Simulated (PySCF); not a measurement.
## cis-1,2-dichloroethene: ΔSCF against reference XPS values

The experiment to reproduce (core binding energies): C 1s of C2/C3 292.27 eV [1]. Sources and the comparison follow the method.

Species: cis-1,2-dichloroethene, C2H2Cl2.
Z-matrix (Å and degrees, GFN2-xTB geometry), rows numbered from 1:
```
Cl
C   1  1.7122
C   2  1.3250  1  123.67
Cl  3  1.7126  2  123.67  1     0.01
H   2  1.0782  1  114.65  3  -179.99
H   3  1.0783  2  121.68  1  -179.99
```

The calculation used delta-SCF UKS SCAN, pcX-2 on the ionised atom, pcseg-1 elsewhere, spin-free X2C in PySCF 2.14.0. Binding energies are ΔSCF values: E(core-ionised, relaxed orbitals) − E(ground state) at a fixed geometry, referred to the vacuum level.

| atom | environment | level | this calculation (eV) | reference (eV) | difference (eV) | source |
| --- | --- | --- | --- | --- | --- | --- |
| C2/C3 | vinylic C–Cl carbon | C 1s | 292.31 | 292.27 | +0.04 | [1] |

[1] measured, gas; Wang, Chong, Molecules 2025, 30, 2887 (The role of exchange energy in modeling core-electron binding energies of strongly polar bonds) Note: vertical.

**Question.** How far is it from the measured entries?

**Answer.** The one measured value differs by +0.04 eV, too little evidence for a typical error. The calculation is vertical and has no vibrational structure, and measured positions depend on the energy calibration.

**Question.** What does the calculation give for the levels without a reference value here?

**Answer.** Cl1/Cl4 Cl 1s 2829.36 eV; Cl1/Cl4 Cl 2p3/2 206.76 eV.

Atoms equivalent by their bonding share one computed value, that of the first of them. Spin–orbit and ligand-field terms were added within each 2p shell after the spin-free SCF. 2p1/2 minus 2p3/2 (ligand field included): Cl 1.65 eV. Isolated species at its GFN2-xTB geometry, gas phase.

Time and hardware: the PySCF run behind this (6 atoms in its input) took 9.7 s of wall time on one thread (processor not recorded).
